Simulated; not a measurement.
Question: WS2 in space group P6_3/mmc (No. 194; W on 2c, S on 4f) is relaxed with PBE+D3(BJ) in a plane-wave PAW code. What lattice parameters of the conventional cell result?

Answer: a = 3.154 Å, c = 12.135 Å.

Question: Give the free coordinates with the occupied sites.

Answer: In one choice of origin and axes:

```csv
atom,site,symmetry,x,y,z
W,2c,-6m2,0.3333,0.6667,0.2500
S,4f,3m.,0.6667,0.3333,0.1202
```

Question: Is it a metal or does it have a gap at this level?

Answer: A gap of 0.88 eV, indirect.

Measured, for comparison: gap (eV) 1.35 [bulk 2H; room temperature; as given in Carlos M. O. Bastos, Rafael Besse, Juarez L. F. Da Silva et al., Physical Review Materials (2019), arXiv:1903.08112] against 0.88; a (Å) 3.153 [room temperature; 300 K; as given in arXiv:1605.07067] against 3.154; c (Å) 12.323 [room temperature; 300 K; as given in arXiv:1605.07067] against 12.135. The calculation is for a static lattice.

The cell was relaxed with PBE+D3(BJ) under the symmetry of its start. The run is not spin-polarised. Scalar-relativistic: spin–orbit coupling is off unless named, which matters more the heavier the elements.

Potentials: the earlier of the program's two PAW sets.
